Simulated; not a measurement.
In plane-wave PAW LDA, ZrCl$_{2}$ in the trigonal phase (R3m; Zr on 3a, Cl on 3a, Cl on 3a) relaxes to a = 3.335 Å, c = 18.876 Å. Zr has 6 nearest neighbours from 2.55 Å (trigonal prismatic); Cl on 3a has 3 nearest neighbours from 2.55 Å (trigonal pyramidal); Cl on 3a has 3 nearest neighbours from 2.55 Å (trigonal pyramidal). Its formation energy from the elements is -1.80 eV/atom, with no fitted shifts.

The Kohn–Sham gap is 0.79 eV (indirect). Electrons at the band edge weigh 0.49, 0.71, 0.80 mₑ (principal values).

The relaxed-ion elastic constants in GPa are C11 = 149, C12 = 26.5, C13 = 12.2, C14 = 1.9, C33 = 35.8, C44 = 8.5. The elastic constants imply a Debye temperature near 288 K. Perturbation theory gives ε∞ = 12.1 (xx = yy), 4.29 (zz). Letting the ions move raises it to ε0 = 12.4 (xx = yy), 4.39 (zz). Born charges are Zr +0.87, Cl -0.44 to -0.43 e. Without the LO–TO term the highest mode at Γ lies at 356 cm⁻¹.

Measured, for comparison: ΔH_f (eV/atom) -1.49 [room temperature; 298 K; sources disagree; as given in Amanda Wang, Ryan Kingsbury, Matthew McDermott et al., Scientific Reports (2021), doi:10.1038/s41598-021-94550-5] against -1.80. The calculation is for a static lattice.

The first step of the workflow began from a Materials Project structure, measured or hypothetical; the Crystallography Open Database files this formula in space group No. 160, but the cells were not matched. Its standing as an ambient phase is unchecked. The LDA relaxation kept the symmetry of its start; of distortions, only those at the zone centre were tested. The run is not spin-polarised. A crystal of weakly bound layers computed without a dispersion correction: the cell and the soft elastic constants depend strongly on that. The references are the lowest solids computed at this level, not always the standard phases (solids in place of the gases). Scalar-relativistic: spin–orbit coupling is off unless named, which matters more the heavier the elements.

Potentials: the later of the program's two PAW sets.
